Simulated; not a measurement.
Data sheet: SnAu (DFT)

SnAu:
```
SnAu
1.0
    4.29657     0.00000     0.00000
   -2.14828     3.72093     0.00000
    0.00000     0.00000     5.49980
Sn Au
2 2
Direct
  0.66667   0.33333   0.75000
  0.33333   0.66667   0.25000
  0.00000   0.00000   0.50000
  0.00000   0.00000   0.00000
```

Space group P6_3/mmc (No. 194), NiAs type; conventional cell a = 4.297 Å, b = 4.297 Å, c = 5.500 Å, α = 90.00°, β = 90.00°, γ = 120.00°.

Method: LDA (plane waves, PAW). Structure relaxed to zero pressure with the same functional. Other levels are named where they apply.

**Cell and energy**

```json
{
 "volume_per_atom": "21.98 Å³",
 "density": "11.92 g/cm³",
 "Formation energy from the elements (no fitted shifts)": "-0.20 eV/atom"
}
```

**Electronic structure**

```json
{
  "electronic_character": "metallic (no gap)",
  "Density of states at the Fermi level": "0.33 states/eV per atom (mean over ±0.08 eV)"
}
```

**Mechanics**

```json
{
  "Bulk modulus (Birch–Murnaghan fit)": "97.1 GPa",
  "Pressure derivative B′": "5.1",
  "Elastic constants (relaxed ions, GPa)": "C11 = 121, C12 = 88.8, C13 = 71.2, C33 = 184, C44 = 31.1",
  "mechanical_stability": "stable (all eigenvalues of C positive)",
  "hill_bulk_and_shear_moduli": "98.0 and 26.3 GPa",
  "Young's modulus": "72.5 GPa",
  "Poisson's ratio": "0.38",
  "debye_temperature_from_the_elastic_constants": "178 K"
}
```

**Phonons**

```json
{
  "highest_zone_centre_frequency": "167 cm⁻¹",
  "zone_centre_stability": "no imaginary mode at Γ"
}
```

Measured values beside these (the calculation is for a static lattice, so differences also hold thermal and zero-point effects unless the basis says static lattice):

| quantity | measured | LDA | basis and source |
|---|---|---|---|
| ΔH_f (eV/atom) | -0.16 | -0.20 | room temperature; 298 K; as given in Amanda Wang, Ryan Kingsbury, Matthew McDermott et al., Scientific Reports (2021), doi:10.1038/s41598-021-94550-5 |

The workflow started from a Materials Project entry (that database holds measured and hypothetical structures alike); the Crystallography Open Database files this formula in space group No. 194, but the cells were not matched. Whether it is the stable phase at ambient conditions was not checked. Symmetry was held in the LDA relaxation. As this level gives no gap, shear constants depend on the k-mesh and smearing (Fermi–Dirac, 0.1 eV here). As this level gives no gap, phonon frequencies hold no LO–TO term and depend on the k-mesh and smearing (Fermi–Dirac, 0.1 eV here). Axis ratios of metals converge slowly with the k-mesh, so a and c are less sure than the volume. The references are the lowest solids computed at this level, not always the standard phases. Scalar-relativistic: spin–orbit coupling is off unless named, which matters more the heavier the elements.

Potentials: the later of the program's two PAW sets.
